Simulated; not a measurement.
Q: Ca (fcc (Cu type), space group No. 225) is relaxed with plane-wave PAW LDA. What lattice parameters of the conventional cell result?

A: a = 5.336 Å.

Measured, for comparison: a (Å) 5.553 [static lattice; 0 K; as given in Gábor I. Csonka, John P. Perdew, Adrienn Ruzsinszky et al., Physical Review B (2009), arXiv:0903.4037] against 5.336. The calculation is for a static lattice.

Space group Fm-3m (fcc (Cu type)). The LDA relaxation kept the symmetry of its start.

Potentials: the earlier of the program's two PAW sets. The files were generated under PBE; for other functionals the program regenerates the frozen cores, and for LDA and PBEsol the local potential too.
